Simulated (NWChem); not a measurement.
**TDA-SVWN5/6-31G(d) (spherical functions) run of C3HN (cyanoacetylene)**

We compute the excited states of C3HN (cyanoacetylene). 

The calculation is run with NWChem 7.3.0.

1 further run of the same task is left out (set aside as unsound or not needed).

**Experimental background.**

NIST CCCBDB quotes, for the gas: dipole moment 3.72 D.

The runs below are set against these values where they give the same quantity.

### 1 The structure to begin with

The species is C3HN (5 atoms), meant as a singlet with charge 0. As SMILES, `C#CC#N`. The coordinates come from a PBE0-D4/def2-TZVP relaxation.

Bond lengths: C1–C2 1.201 Å, C2–C3 1.369 Å, C3–N4 1.154 Å, C1–H5 1.066 Å. Angles: C1–C2–C3 180.0°, C2–C3–N4 180.0°, C2–C1–H5 179.9°.

### 2 The excited states at TDA-SVWN5/6-31G(d) (spherical functions)

Input file nw.nw:

```
start nw
memory total 2200 mb

geometry units atomic noautosym nocenter noautoz
   C  -0.26040426  2.36782683  0.28119125
   C  -0.00056692  0.13020213  0.00396842
   C   0.29763186 -2.41998328 -0.31180481
   N   0.55009927 -4.57011366 -0.57750030
   H  -0.49246263  4.35298413  0.52591078
end

basis spherical bse
   * library 6-31G*
end

dft
   xc slater vwn_5
   grid fine
   convergence energy 1e-08
   iterations 100
   mulliken
   noprint "final vectors analysis"
end

tddft
   cis
   nroots 12
   notriplet
end

task tddft
```

Command:

```sh
$ nwchem nw.nw > nw.out
```

The log of the run:

```text
[...]
          Wavefunction type:  closed shell.
          No. of atoms     :     5
          No. of electrons :    26
[...]
          Charge           :     0
          Spin multiplicity:     1
[...]
          AO basis - number of functions:    58
[...]
              XC Information
              --------------
                        Slater Exchange Functional  1.000 local
                      VWN V Correlation Functional  1.000 local
[...]
 d= 0,ls=0.0,diis     1   -167.9510367224 -2.45D+02  8.78D-02  9.51D-01     0.4
[...]
 d= 0,ls=0.0,diis    13   -168.0564024697 -7.02D-10  1.08D-07  1.19D-11     2.5
         Total DFT energy =     -168.056402469666
      One electron energy =     -380.175716083130
           Coulomb energy =      156.769114895249
    Exchange-Corr. energy =      -21.899816439102
 Nuclear repulsion energy =       77.250015157316
[...]
      Total Density - Mulliken Population Analysis
     ---------------------------------------------
    Atom       Charge   Shell Charges
 -----------   ------   -------------------------------------------------------
    1 C    6     6.61   2.00  0.69  2.01  0.80  1.11  0.02
    2 C    6     5.33   1.99  0.66  2.09  0.46  0.09  0.03
    3 C    6     6.12   2.00  0.67  2.07  0.47  0.87  0.04
    4 N    7     7.21   2.00  0.85  2.26  0.82  1.25  0.04
    5 H    1     0.74   0.48  0.25
[...]
  Root   1 singlet a              0.193687904 a.u.                5.2705 eV
[...]
     Dipole Oscillator Strength                    0.0000000002
[...]
     Total Oscillator Strength                     0.0000000002
[...]
  Root   2 singlet a              0.204640726 a.u.                5.5686 eV
[...]
  Root   9 singlet a              0.332096990 a.u.                9.0368 eV
[...]
  Root  10 singlet a              0.353504544 a.u.                9.6194 eV
[...]
  Root  11 singlet a              0.353504578 a.u.                9.6194 eV
[...]
     Dipole Oscillator Strength                    0.0001042067
[...]
     Total Oscillator Strength                     0.0001044106
[...]
  Root  12 singlet a              0.378717756 a.u.               10.3054 eV
[...]
     Dipole Oscillator Strength                    1.8015791975
[...]
     Total Oscillator Strength                     1.8015807107
[...]
```

Wall time 8.1 s (1 thread of Intel Xeon 6975P-C (Granite Rapids), shared host); peak memory 0.11 GiB.

The roots found:

```csv
excited state,energy (eV),strength,label
1,5.271,0.0000,singlet a
2,5.569,0.0000,singlet a
3,5.569,0.0000,singlet a
4,7.091,0.0143,singlet a
5,7.091,0.0143,singlet a
6,7.541,0.0000,singlet a
7,7.815,0.0000,singlet a
8,7.815,0.0000,singlet a
9,9.037,0.0053,singlet a
10,9.619,0.0001,singlet a
11,9.619,0.0001,singlet a
12,10.305,1.8016,singlet a
```

### 3 What came out

At TDA-SVWN5/6-31G* (spherical functions):

| quantity | value |
| --- | --- |
| ground-state or mean-field energy | -168.05640 Eh |
| dipole moment (of the density that the program reports) | 3.77 D |
| lowest singlet excitation energy | 5.27 eV |

The brightest of the 12 transitions from the ground state lies at 10.31 eV (120 nm, f = 1.802); the lowest, at 5.27 eV, has f = 0.000. Experiment gives 3.72 D for the dipole moment (NIST CCCBDB), so the computed value is 0.05 D (1.5 %) too high.
